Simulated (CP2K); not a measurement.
# C3H6 (propene): revPBE-D3(BJ)/TZV2P-MOLOPT-PBE-GTH (core potential)

We compute the energy of C3H6 (propene). 

The results are computed with CP2K 2026.2.

**1. The molecule**

C3H6 has 9 atoms, charge 0, and is taken as a singlet. As SMILES, `C=CC`. Geometry: relaxed at PBE0-D4/def2-TZVP.

Bond lengths: C1–C2 1.325 Å, C2–C3 1.490 Å, C1–H4 1.086 Å, C1–H5 1.084 Å, C2–H6 1.088 Å, C3–H7 1.095 Å, C3–H8 1.095 Å, C3–H9 1.092 Å. Some angles: C1–C2–C3 125.1°, C1–C2–H6 118.7°, C3–C2–H6 116.2°, C2–C1–H4 121.4°, C2–C1–H5 121.6°, C2–C3–H7 111.0°, C2–C3–H8 111.0°, C2–C3–H9 111.5°, H4–C1–H5 117.0°, H7–C3–H8 106.6°.

**2. A single-point energy at revPBE-D3(BJ)/TZV2P-MOLOPT-PBE-GTH (core potential)**

molecule.inp reads:

```
&global
   project molecule
   run_type ENERGY
   print_level MEDIUM
&end

&force_eval
   method Quickstep
   &dft
      basis_set_file_name BASIS_MOLOPT_UZH
      potential_file_name POTENTIAL_UZH
      &qs
         method GPW
         eps_default 1.0E-10
      &end
      &mgrid
         cutoff 400
         rel_cutoff 50
         ngrids 4
      &end
      &poisson
         periodic NONE
         poisson_solver MULTIPOLE
      &end
      &scf
         scf_guess ATOMIC
         eps_scf 1.0E-06
         max_scf 100
         added_mos 3
         &diagonalization
            algorithm STANDARD
         &end
         &mixing
            method BROYDEN_MIXING
            alpha 0.4
            nbuffer 4
         &end
      &end
      &xc
         &xc_functional
            &pbe
               parametrization REVPBE
            &end
         &end
         &vdw_potential
            potential_type PAIR_POTENTIAL
            &pair_potential
               type DFTD3(BJ)
               parameter_file_name dftd3.dat
               reference_functional revPBE
               r_cutoff 15
            &end
         &end
      &end
      &print
         &moments
            periodic F
            reference COM
            max_moment 1
         &end
         &mo ON
            energies T
            occupation_numbers T
            ndigits 6
            &each
               qs_scf 0
            &end
            add_last NUMERIC
         &end
         &hirshfeld OFF
         &end
      &end
   &end
   &subsys
      &cell
         abc 10.4 9.6 9.8
         periodic NONE
      &end
      &coord
         C     -1.129400     0.554100    -0.580200
         C      0.157600     0.266300    -0.447400
         C      0.744900    -0.543600     0.656400
         H     -1.864800     0.202700     0.137400
         H     -1.495500     1.149800    -1.408200
         H      0.857000     0.641500    -1.192300
         H      1.261600    -1.425300     0.264300
         H      1.490400     0.033400     1.212800
         H     -0.021900    -0.879100     1.357300
      &end
      &topology
         &center_coordinates
         &end
      &end
      &kind C
         basis_set TZV2P-MOLOPT-PBE-GTH-q4
         potential GTH-PBE-q4
      &end
      &kind H
         basis_set TZV2P-MOLOPT-PBE-GTH-q1
         potential GTH-PBE-q1
      &end
   &end
&end
```

Started as:

```
OMP_NUM_THREADS=1 cp2k.psmp molecule.inp > molecule.out
```

Q: Predict the results. Wanted: total energy; dipole moment; HOMO energy; LUMO energy; HOMO–LUMO gap; dispersion energy.

Computed results:

At revPBE-D3(BJ)/TZV2P-MOLOPT-PBE-GTH (core potential):

```
         quantity          value
     total energy   -20.66741 Eh
    dipole moment         0.45 D
      HOMO energy       -6.15 eV
      LUMO energy       -0.47 eV
    HOMO–LUMO gap        5.68 eV
dispersion energy  -33.98 kJ/mol
```

**Reading.** Experiment gives 0.36 D for the dipole moment (NIST CCCBDB), so the computed value is 0.09 D (25 %) too high.

**Sources of the measured values.**

From NIST CCCBDB, for the gas: dipole moment 0.36 D.

The CP2K run behind this (9 atoms in its input) took 31 s of wall time on one thread of Arm Neoverse V1. The host was shared with other jobs.
